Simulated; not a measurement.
Task: PbO2 (rutile, P4_2/mnm) is relaxed with the unnamed program at the PBE level (PAW). What lattice parameters of the conventional cell result?

Result: a = 5.082 Å, c = 3.443 Å.

Task: Give the free coordinates with the occupied sites.

Result: In one choice of origin and axes:

```tsv
atom	site	symmetry	x	y	z
Pb	2a	m.mm	0.0000	0.0000	0.0000
O	4f	m.2m	0.3081	0.3081	0.0000
```

Task: Is it a metal or does it have a gap at this level?

Result: No gap at this level.

Measured, for comparison: a (Å) 4.958 [room temperature; as given in Zenji Hiroi, Progress in Solid State Chemistry (2015), arXiv:1503.02262] against 5.082; c (Å) 3.388 [room temperature; as given in Zenji Hiroi, Progress in Solid State Chemistry (2015), arXiv:1503.02262] against 3.443. The calculation is for a static lattice.

The cell was relaxed with PBE under the symmetry of its start. Spin–orbit coupling is left out wherever it is not named.

Potentials: the later of the program's two PAW sets.
